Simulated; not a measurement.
Li2O (anti-fluorite): measured values beside static-lattice DFT from the program (plane waves, PAW), each functional on its own relaxed cell.

Basis and source of the measured values:
- a, V: 0 K or low temperature; a(T) extrapolated to 0 K; zero-point expansion not removed; as given in Alok Shukla, Michael Dolg, Peter Fulde et al., The Journal of Chemical Physics (1998), arXiv:cond-mat/9803380
- B₀: 0 K or low temperature; extrapolated to 0 K; zero-point effect not removed; as given in Alok Shukla, Michael Dolg, Peter Fulde et al., The Journal of Chemical Physics (1998), arXiv:cond-mat/9803380
- gap: temperature not stated; as given in arXiv:1807.05623

| quantity | measured | HSE06 | LDA | PBE | PBEsol | r²SCAN |
|---|---|---|---|---|---|---|
| a (Å) | 4.573 | 4.567 | 4.494 | 4.626 | 4.580 | 4.573 |
| V (Å³/atom) | 7.97 | 7.94 | 7.56 | 8.25 | 8.01 | 7.97 |
| B₀ (GPa) | 89.0 | 88.4 | 93.9 | 79.4 | 82.9 | 87.1 |
| gap (eV) | 8.00 | 6.66 | 4.96 | 4.98 | 4.88 | 5.77 |

Where the basis is not the static lattice, differences also hold thermal and zero-point effects, which the calculations leave out.

All cells were relaxed under the symmetry of their starts (and spin orders); stability against distortions was not tested throughout.

Potentials: the later of the program's two PAW sets.

The program is a plane-wave DFT code.
